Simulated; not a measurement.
**AlNH (doublet): one geometry, many settings at distance N2–H3 = 1.016 Å**

Aim: run AlNH (doublet) at one geometry under a spread of methods and options, and see what each costs and gives.

Computed with an electronic-structure code, Gaussian basis. Level: the settings change from run to run.

18 further runs of the same task are left out: 1 for a mislabelled method, 1 for a known fault of the program, 15 that didn't finish, 1 set aside as unsound or not needed.

## Step 1: The system

The geometry derives from a PBE0/def2-TZVP stationary point (not a proven minimum). One bond is set to the value named and the two fragments are kept rigid.

3 atoms, charge 0, spin multiplicity 2.

Atoms are counted from 1 here; the program's logs count them from 0.

Bond lengths: Al1–N2 1.737 Å, N2–H3 1.016 Å. Angles: Al1–N2–H3 130.8°.

## Step 2: MRCISD+Q(relaxed)(3,3)/6-31G

in.yaml reads:

```yaml
crystal:
  periodic: [false, false, false]
  atoms:
    - {symbol: Al, position_ang: [0.000000, 0.032676, 0.636525]}
    - {symbol: N, position_ang: [0.000000, -0.106661, -1.095305]}
    - {symbol: H, position_ang: [0.000000, 0.607486, -1.818390]}
basis:
  gaussian: {orbitals: 6-31G}
magnetization: {spin_polarized: false, initial_magnetization: 1}
correlation: {method: fic_mrcisd_q_relaxed, electrons: outside_noble_gas, active_space: {window: {electrons: 3, orbitals: 3}, states: [{multiplicity: 2, weights: [0.5, 0.5]}], root: 1}}
accuracy: high
```

Run with:

```bash
> dft run in.yaml --threads 1 --pin off --events-out ev --progress --plain --max-ram 2393MiB
```

The program printed:

```text
Functional definition: HF
  name "HF"
  cite "Fock, Z. Phys. 61, 126 (1930) doi:10.1007/BF01340294"
  parent pbe
  exchange = exact_x
  correlation = 0
540 factors; integrals over basis functions are off by at most 3.0e-9 eV
mean field evaluation 1: about -8071.1677 eV, gradient 4.1e1 eV
mean field evaluation 2: about -8071.1708 eV, gradient 4.1e1 eV
mean field evaluation 4: about -8076.5653 eV, gradient 3.6e0 eV
mean field evaluation 8: about -8076.4981 eV, gradient 3.8e0 eV
mean field evaluation 16: about -8077.5725 eV, gradient 7.7e-4 eV
mean field evaluation 32: about -8077.6131 eV, gradient 4.9e-2 eV
mean field evaluation 64: about -8072.3759 eV, gradient 1.7e-7 eV
mean field evaluation 96: about -8072.3876 eV, gradient 2.4e-1 eV
mean field evaluation 128: about -8072.0165 eV, gradient 1.2e1 eV
mean field evaluation 160: about -8076.7252 eV, gradient 3.4e0 eV
mean field -8077.61313622 eV, -296.8468075533 hartree, gradient 2.2e-8 eV, S^2 0.750000; 11 other end points of the search recorded, 0 dependent functions left out
reference -8077.61313622 eV, -296.8468075533 hartree; 11, 10 occupied and 13, 14 virtual orbitals, 540 factors
state -8077.90366297 eV, -296.8574842143 hartree
state -8077.58680846 eV, -296.8458400258 hartree
contracted CI cycle   1: correlation 0.00000000 eV, 0.0000000000 hartree, residual 1.39e1 eV
contracted CI cycle   2: correlation -2.91666215 eV, -0.1071853571 hartree, residual 3.46e0 eV
contracted CI cycle   3: correlation -3.19234332 eV, -0.1173164530 hartree, residual 1.57e0 eV
contracted CI cycle   4: correlation -3.26185426 eV, -0.1198709333 hartree, residual 8.56e-1 eV
contracted CI cycle   5: correlation -3.28891197 eV, -0.1208652857 hartree, residual 5.35e-1 eV
contracted CI cycle   6: correlation -3.29791996 eV, -0.1211963232 hartree, residual 3.05e-1 eV
contracted CI cycle   7: correlation -3.30090982 eV, -0.1213061986 hartree, residual 1.82e-1 eV
contracted CI cycle   8: correlation -3.30187922 eV, -0.1213418233 hartree, residual 1.00e-1 eV
contracted CI cycle   9: correlation -3.30216595 eV, -0.1213523602 hartree, residual 5.13e-2 eV
contracted CI cycle  10: correlation -3.30223629 eV, -0.1213549453 hartree, residual 2.39e-2 eV
contracted CI cycle  11: correlation -3.30225065 eV, -0.1213554732 hartree, residual 9.84e-3 eV
contracted CI cycle  12: correlation -3.30225330 eV, -0.1213555704 hartree, residual 4.55e-3 eV
contracted CI cycle  13: correlation -3.30225386 eV, -0.1213555909 hartree, residual 1.73e-3 eV
contracted CI cycle  14: correlation -3.30225394 eV, -0.1213555939 hartree, residual 6.75e-4 eV
contracted CI cycle  15: correlation -3.30225395 eV, -0.1213555943 hartree, residual 2.50e-4 eV
contracted CI cycle  16: correlation -3.30225395 eV, -0.1213555944 hartree, residual 1.10e-4 eV
contracted CI cycle  17: correlation -3.30225395 eV, -0.1213555944 hartree, residual 5.86e-5 eV
contracted CI cycle  18: correlation -3.30225395 eV, -0.1213555944 hartree, residual 2.85e-5 eV
contracted CI cycle  19: correlation -3.30225395 eV, -0.1213555944 hartree, residual 1.13e-5 eV
contracted CI cycle  20: correlation -3.30225395 eV, -0.1213555944 hartree, residual 5.39e-6 eV
contracted CI cycle  21: correlation -3.30225395 eV, -0.1213555944 hartree, residual 3.19e-6 eV
contracted CI cycle  22: correlation -3.30225395 eV, -0.1213555944 hartree, residual 1.93e-6 eV
contracted CI cycle  23: correlation -3.30225395 eV, -0.1213555944 hartree, residual 1.02e-6 eV
contracted CI cycle  24: correlation -3.30225395 eV, -0.1213555944 hartree, residual 4.92e-7 eV
contracted CI cycle  25: correlation -3.30225395 eV, -0.1213555944 hartree, residual 2.25e-7 eV
contracted CI cycle  26: correlation -3.30225395 eV, -0.1213555944 hartree, residual 8.37e-8 eV
state -8077.90366297 eV, -296.8574842143 hartree; corrected -8081.62510789 eV, -296.9942447927 hartree
contracted CI cycle   1: correlation 0.00000000 eV, 0.0000000000 hartree, residual 1.46e1 eV
contracted CI cycle   2: correlation -3.10409509 eV, -0.1140733907 hartree, residual 3.29e0 eV
contracted CI cycle   3: correlation -3.35771707 eV, -0.1233938263 hartree, residual 1.15e0 eV
contracted CI cycle   4: correlation -3.39494248 eV, -0.1247618350 hartree, residual 5.42e-1 eV
contracted CI cycle   5: correlation -3.40377362 eV, -0.1250863733 hartree, residual 2.79e-1 eV
contracted CI cycle   6: correlation -3.40593617 eV, -0.1251658455 hartree, residual 1.17e-1 eV
contracted CI cycle   7: correlation -3.40631346 eV, -0.1251797108 hartree, residual 5.56e-2 eV
contracted CI cycle   8: correlation -3.40639738 eV, -0.1251827947 hartree, residual 2.54e-2 eV
contracted CI cycle   9: correlation -3.40641236 eV, -0.1251833454 hartree, residual 1.20e-2 eV
contracted CI cycle  10: correlation -3.40641584 eV, -0.1251834730 hartree, residual 4.52e-3 eV
contracted CI cycle  11: correlation -3.40641640 eV, -0.1251834936 hartree, residual 1.97e-3 eV
contracted CI cycle  12: correlation -3.40641651 eV, -0.1251834980 hartree, residual 1.00e-3 eV
contracted CI cycle  13: correlation -3.40641655 eV, -0.1251834991 hartree, residual 5.08e-4 eV
contracted CI cycle  14: correlation -3.40641655 eV, -0.1251834994 hartree, residual 2.31e-4 eV
contracted CI cycle  15: correlation -3.40641656 eV, -0.1251834995 hartree, residual 9.52e-5 eV
contracted CI cycle  16: correlation -3.40641656 eV, -0.1251834995 hartree, residual 3.74e-5 eV
contracted CI cycle  17: correlation -3.40641656 eV, -0.1251834995 hartree, residual 1.56e-5 eV
contracted CI cycle  18: correlation -3.40641656 eV, -0.1251834995 hartree, residual 6.80e-6 eV
contracted CI cycle  19: correlation -3.40641656 eV, -0.1251834995 hartree, residual 2.85e-6 eV
contracted CI cycle  20: correlation -3.40641656 eV, -0.1251834995 hartree, residual 1.08e-6 eV
state -8077.58680846 eV, -296.8458400258 hartree; corrected -8081.29425465 eV, -296.9820861604 hartree
state -8077.80464967 eV, -296.8538455428 hartree
state -8077.04791499 eV, -296.8260360563 hartree
contracted CI cycle   1: correlation 0.00000000 eV, 0.0000000000 hartree, residual 1.45e1 eV
contracted CI cycle   2: correlation -3.00592820 eV, -0.1104658240 hartree, residual 2.76e0 eV
contracted CI cycle   3: correlation -3.18471581 eV, -0.1170361472 hartree, residual 1.28e0 eV
contracted CI cycle   4: correlation -3.22567461 eV, -0.1185413554 hartree, residual 4.49e-1 eV
contracted CI cycle   5: correlation -3.23098142 eV, -0.1187363770 hartree, residual 1.83e-1 eV
contracted CI cycle   6: correlation -3.23196061 eV, -0.1187723618 hartree, residual 6.60e-2 eV
contracted CI cycle   7: correlation -3.23206757 eV, -0.1187762922 hartree, residual 2.43e-2 eV
contracted CI cycle   8: correlation -3.23208047 eV, -0.1187767665 hartree, residual 1.08e-2 eV
contracted CI cycle   9: correlation -3.23208328 eV, -0.1187768699 hartree, residual 3.72e-3 eV
contracted CI cycle  10: correlation -3.23208364 eV, -0.1187768829 hartree, residual 1.19e-3 eV
contracted CI cycle  11: correlation -3.23208368 eV, -0.1187768845 hartree, residual 4.55e-4 eV
contracted CI cycle  12: correlation -3.23208369 eV, -0.1187768847 hartree, residual 1.92e-4 eV
contracted CI cycle  13: correlation -3.23208369 eV, -0.1187768847 hartree, residual 1.03e-4 eV
contracted CI cycle  14: correlation -3.23208369 eV, -0.1187768848 hartree, residual 4.12e-5 eV
contracted CI cycle  15: correlation -3.23208369 eV, -0.1187768848 hartree, residual 1.41e-5 eV
contracted CI cycle  16: correlation -3.23208369 eV, -0.1187768848 hartree, residual 4.77e-6 eV
contracted CI cycle  17: correlation -3.23208369 eV, -0.1187768848 hartree, residual 1.86e-6 eV
state -8077.80464967 eV, -296.8538455428 hartree; corrected -8081.27487325 eV, -296.9813739071 hartree
contracted CI cycle   1: correlation 0.00000000 eV, 0.0000000000 hartree, residual 1.50e1 eV
contracted CI cycle   2: correlation -3.25100878 eV, -0.1194723691 hartree, residual 3.60e0 eV
contracted CI cycle   3: correlation -3.59844431 eV, -0.1322403894 hartree, residual 2.21e0 eV
contracted CI cycle   4: correlation -3.74305094 eV, -0.1375545851 hartree, residual 1.13e0 eV
contracted CI cycle   5: correlation -3.78483161 eV, -0.1390899961 hartree, residual 7.10e-1 eV
contracted CI cycle   6: correlation -3.80282183 eV, -0.1397511247 hartree, residual 3.62e-1 eV
contracted CI cycle   7: correlation -3.80765809 eV, -0.1399288540 hartree, residual 2.02e-1 eV
contracted CI cycle   8: correlation -3.80951421 eV, -0.1399970650 hartree, residual 1.27e-1 eV
contracted CI cycle   9: correlation -3.81005504 eV, -0.1400169402 hartree, residual 6.79e-2 eV
contracted CI cycle  10: correlation -3.81018068 eV, -0.1400215574 hartree, residual 3.97e-2 eV
contracted CI cycle  11: correlation -3.81023117 eV, -0.1400234130 hartree, residual 1.77e-2 eV
contracted CI cycle  12: correlation -3.81024107 eV, -0.1400237765 hartree, residual 6.96e-3 eV
contracted CI cycle  13: correlation -3.81024246 eV, -0.1400238278 hartree, residual 2.57e-3 eV
contracted CI cycle  14: correlation -3.81024262 eV, -0.1400238338 hartree, residual 1.06e-3 eV
contracted CI cycle  15: correlation -3.81024265 eV, -0.1400238347 hartree, residual 4.50e-4 eV
contracted CI cycle  16: correlation -3.81024265 eV, -0.1400238349 hartree, residual 1.74e-4 eV
contracted CI cycle  17: correlation -3.81024265 eV, -0.1400238349 hartree, residual 7.31e-5 eV
contracted CI cycle  18: correlation -3.81024265 eV, -0.1400238349 hartree, residual 2.82e-5 eV
contracted CI cycle  19: correlation -3.81024265 eV, -0.1400238349 hartree, residual 9.97e-6 eV
contracted CI cycle  20: correlation -3.81024265 eV, -0.1400238349 hartree, residual 4.16e-6 eV
contracted CI cycle  21: correlation -3.81024265 eV, -0.1400238349 hartree, residual 2.66e-6 eV
contracted CI cycle  22: correlation -3.81024265 eV, -0.1400238349 hartree, residual 1.98e-6 eV
contracted CI cycle  23: correlation -3.81024265 eV, -0.1400238349 hartree, residual 1.12e-6 eV
contracted CI cycle  24: correlation -3.81024265 eV, -0.1400238349 hartree, residual 4.87e-7 eV
contracted CI cycle  25: correlation -3.81024265 eV, -0.1400238349 hartree, residual 1.76e-7 eV
contracted CI cycle  26: correlation -3.81024265 eV, -0.1400238349 hartree, residual 7.32e-8 eV
state -8077.04791499 eV, -296.8260360563 hartree; corrected -8081.52685753 eV, -296.9906341586 hartree
state -8077.90366297 eV, -296.8574842143 hartree; corrected -8081.62510789 eV, -296.9942447927 hartree
state -8077.58680846 eV, -296.8458400258 hartree; corrected -8081.29425465 eV, -296.9820861604 hartree
1 active orbitals were swapped for others, from the solution at -8077.42627224 eV, -296.8399404287 hartree to that at -8077.74521596 eV, -296.8516613943 hartree; typed "places" are swapped only where nearly empty or full, and so, without "given_window_search", are "orbital_numbers", "shells" and a window whose orbitals a file names under [Active]
Total energy: -8081.29425465 eV, -296.9820861604 hartree
```

Wall time 2.4 s (1 thread of Arm Neoverse V1, shared host).

From the report: 5 determinants; active occupations (of the averaged states) 1.50, 1.49, 0.01.

## Step 3: BCCD(T)/6-31G

in.yaml reads:

```yaml
crystal:
  periodic: [false, false, false]
  atoms:
    - {symbol: Al, position_ang: [0.000000, 0.032676, 0.636525]}
    - {symbol: N, position_ang: [0.000000, -0.106661, -1.095305]}
    - {symbol: H, position_ang: [0.000000, 0.607486, -1.818390]}
basis:
  gaussian: {orbitals: 6-31G}
magnetization: {spin_polarized: true, initial_magnetization: 1}
hamiltonian: {xc: {name: PBE}}
correlation: {method: bccd_t, electrons: valence, diis_vectors: 1}
```

The command is unchanged.

The program printed (excerpt; [...] marks lines left out):

```text
Functional definition: PBE
  name "PBE"
  cite "Perdew, Burke & Ernzerhof, Phys. Rev. Lett. 77, 3865 (1996) doi:10.1103/PhysRevLett.77.3865"
  parent pbe
[...]
302 factors; integrals over basis functions are off by at most 2.7e-4 eV
[...]
mean field -8094.56044161 eV, -297.4696095389 hartree, gradient 2.7e-6 eV, S^2 0.766682; 5 other end points of the search recorded, 0 dependent functions left out
6 core orbitals not correlated: weight in the atoms' cores, before any rotation towards them, 1.000 or more for the frozen orbitals, at most 0.000 for the correlated occupied ones
reference -8076.56941749 eV, -296.8084515975 hartree; 5, 4 occupied and 13, 14 virtual orbitals, 302 factors
second order -4.66888563 eV of doubles, -0.38641938 eV of singles
cycle   1  -4.38208603 eV  change    6.8e-1 eV  update   1.4e-1
[...]
cycle  49  -4.84110700 eV  change    4.1e-7 eV  update   1.1e-5
perturbative correction -0.20896068 eV, -0.0076791633 hartree
Total energy: -8081.61948517 eV, -296.9940381614 hartree
```

Wall time 2.4 s (1 thread of Arm Neoverse V1, shared host).

From the report: ⟨S²⟩ of the determinant 0.767 (pure doublet: 0.75); correlation -5.0501 eV; largest double amplitude 0.09.

## Step 4: CCSDT(Q)/STO-3G

Changes to in.yaml since step 3:

```diff
@@ -7,5 +7,5 @@
 basis:
-  gaussian: {orbitals: 6-31G}
+  gaussian: {orbitals: STO-3G}
 magnetization: {spin_polarized: true, initial_magnetization: 1}
-hamiltonian: {xc: {name: PBE}}
-correlation: {method: bccd_t, electrons: valence, diis_vectors: 1}
+hamiltonian: {xc: {name: B3LYP}}
+correlation: {method: ccsdt_q, electrons: valence}
```

Same command.

The program printed (excerpt; [...] marks lines left out):

```text
Functional definition: B3LYP
  name "B3LYP"
  cite "Stephens, Devlin, Chabalowski & Frisch, J. Phys. Chem. 98, 11623 (1994) doi:10.1021/j100096a001"
  cite "Becke, Phys. Rev. A 38, 3098 (1988) doi:10.1103/PhysRevA.38.3098"
  cite "Lee, Yang & Parr, Phys. Rev. B 37, 785 (1988) doi:10.1103/PhysRevB.37.785"
  cite "Vosko, Wilk & Nusair, Can. J. Phys. 58, 1200 (1980) doi:10.1139/p80-159"
[...]
242 factors; integrals over basis functions are off by at most 2.7e-8 eV
[...]
mean field -8000.42525927 eV, -294.0102053953 hartree, gradient 3.3e-6 eV, S^2 0.768301; 2 other end points of the search recorded, 0 dependent functions left out
6 core orbitals not correlated: weight in the atoms' cores, before any rotation towards them, 1.000 or more for the frozen orbitals, at most 0.000 for the correlated occupied ones
reference -7978.86767382 eV, -293.2179787420 hartree; 5, 4 occupied and 4, 5 virtual orbitals, 242 factors
second order -2.07449915 eV of doubles, -0.26336537 eV of singles
cycle   1  -2.30142829 eV  change    4.0e-2 eV  update   1.1e-1
[...]
cycle  21  -2.78779466 eV  change   -1.7e-7 eV  update   5.6e-7
perturbative correction -0.00559632 eV, -0.0002056610 hartree
Total energy: -7981.66106479 eV, -293.3206339670 hartree
```

Run time: 2.5 s. Hardware: 1 thread of Arm Neoverse V1, shared host.

From the report: ⟨S²⟩ of the determinant 0.768 (pure doublet: 0.75); correlation -2.7934 eV; T1 0.007; largest double amplitude 0.12. The orbitals are Kohn-Sham ones, so correlation energy and T1 don't compare with those on Hartree-Fock orbitals.

## Step 5: CCSDT(Q)/6-31G

Changes to in.yaml since step 4:

```diff
@@ -7,5 +7,5 @@
 basis:
-  gaussian: {orbitals: STO-3G}
-magnetization: {spin_polarized: true, initial_magnetization: 1}
-hamiltonian: {xc: {name: B3LYP}}
+  gaussian: {orbitals: 6-31G}
+magnetization: {spin_polarized: false, initial_magnetization: 1}
+hamiltonian: {xc: {name: PBE}}
 correlation: {method: ccsdt_q, electrons: valence}
```

The command is unchanged.

The program printed (excerpt; [...] marks lines left out):

```text
Functional definition: PBE
  name "PBE"
  cite "Perdew, Burke & Ernzerhof, Phys. Rev. Lett. 77, 3865 (1996) doi:10.1103/PhysRevLett.77.3865"
  parent pbe
[...]
512 factors; integrals over basis functions are off by at most 1.9e-7 eV
[...]
mean field -8094.52330313 eV, -297.4682447249 hartree, gradient 4.4e-6 eV, S^2 0.750000; 7 other end points of the search recorded, 0 dependent functions left out
[...]
6 core orbitals not correlated: weight in the atoms' cores, before any rotation towards them, 1.000 or more for the frozen orbitals, at most 0.000 for the correlated occupied ones
reference -8076.31187977 eV, -296.7989872607 hartree; 5, 4 occupied and 13, 14 virtual orbitals, 512 factors
second order -4.92785666 eV of doubles, -0.45569890 eV of singles
cycle   1  -4.47518558 eV  change    9.1e-1 eV  update   1.7e-1
[...]
cycle  23  -5.32652118 eV  change    4.4e-7 eV  update   5.5e-7
perturbative correction -0.04521768 eV, -0.0016617190 hartree
Total energy: -8081.68361863 eV, -296.9963950227 hartree
```

It took 6 s on 1 thread of Arm Neoverse V1, shared host.

From the report: correlation -5.3717 eV; T1 0.028; largest double amplitude 0.12. The orbitals are Kohn-Sham ones, so correlation energy and T1 don't compare with those on Hartree-Fock orbitals.

## Step 6: NEVPT4(SD)(5,6)/STO-3G

Changes to in.yaml since step 5:

```diff
@@ -7,5 +7,5 @@
 basis:
-  gaussian: {orbitals: 6-31G}
+  gaussian: {orbitals: STO-3G}
 magnetization: {spin_polarized: false, initial_magnetization: 1}
-hamiltonian: {xc: {name: PBE}}
-correlation: {method: ccsdt_q, electrons: valence}
+correlation: {method: fic_nevpt4_sd, electrons: outside_noble_gas, active_space: {window: {electrons: 5, orbitals: 6}, states: [{multiplicity: 2, weights: [0.5, 1, 1]}]}}
+scf: {lower_state_search: off}
```

Launched as before.

The program printed (excerpt; [...] marks lines left out):

```text
Functional definition: HF
  name "HF"
  cite "Fock, Z. Phys. 61, 126 (1930) doi:10.1007/BF01340294"
  parent pbe
[...]
242 factors; integrals over basis functions are off by at most 2.7e-8 eV
[...]
mean field -7979.41193170 eV, -293.2379798502 hartree, gradient 1.9e-6 eV, S^2 0.750000; 0 other end points of the search recorded, 0 dependent functions left out
reference -7979.41193170 eV, -293.2379798502 hartree; 11, 10 occupied and 4, 5 virtual orbitals, 242 factors
state -7980.52227751 eV, -293.2787843060 hartree
state -7980.48878941 eV, -293.2775536411 hartree
state -7978.14336547 eV, -293.1913609011 hartree
state -7980.52227751 eV, -293.2787843060 hartree; corrected -7981.65441078 eV, -293.3203894365 hartree
state -7980.48878941 eV, -293.2775536411 hartree; corrected -7981.57366084 eV, -293.3174219308 hartree
state -7978.14336547 eV, -293.1913609011 hartree; corrected -7979.52254083 eV, -293.2420446609 hartree
Total energy: -7980.76936282 eV, -293.2878645240 hartree
Checks for a lower state left out: stability, starts, cluster_reference, orbital_swaps, neighbouring_geometries, increment
```

Run time: 0.75 s. Hardware: 1 thread of Arm Neoverse V1, shared host.

From the report: 152 determinants; active occupations (of the averaged states) 1.69, 1.59, 1.50, 0.12, 0.09, 0.01.

## Step 7: MP2 on ROHF/def2-SVP

in.yaml reads:

```yaml
crystal:
  periodic: [false, false, false]
  atoms:
    - {symbol: Al, position_ang: [0.000000, 0.032676, 0.636525]}
    - {symbol: N, position_ang: [0.000000, -0.106661, -1.095305]}
    - {symbol: H, position_ang: [0.000000, 0.607486, -1.818390]}
basis:
  gaussian: {orbitals: def2-SVP, fitting: {mean_field: def2-universal-jkfit}}
magnetization: {spin_polarized: false, initial_magnetization: 1}
correlation: {method: mp2, electrons: outside_noble_gas}
```

The command is unchanged.

The program printed (excerpt; [...] marks lines left out):

```text
Functional definition: HF
  name "HF"
  cite "Fock, Z. Phys. 61, 126 (1930) doi:10.1007/BF01340294"
  parent pbe
[...]
223 factors; integrals over basis functions are off by at most 1.9e-1 eV
[...]
mean field -8075.53748896 eV, -296.7705289233 hartree, gradient 8.1e-7 eV, S^2 0.750000; 12 other end points of the search recorded, 0 dependent functions left out
[...]
6 core orbitals not correlated: weight in the atoms' cores, before any rotation towards them, 1.000 or more for the frozen orbitals, at most 0.000 for the correlated occupied ones
reference -8075.53748896 eV, -296.7705289233 hartree; 5, 4 occupied and 26, 27 virtual orbitals, 223 factors
second order -4.82813254 eV of doubles, -0.06242268 eV of singles
Total energy: -8080.42804418 eV, -296.9502535127 hartree
```

It took 1.8 s on 1 thread of Arm Neoverse V1, shared host.

(Continued in part 2 of 2.)
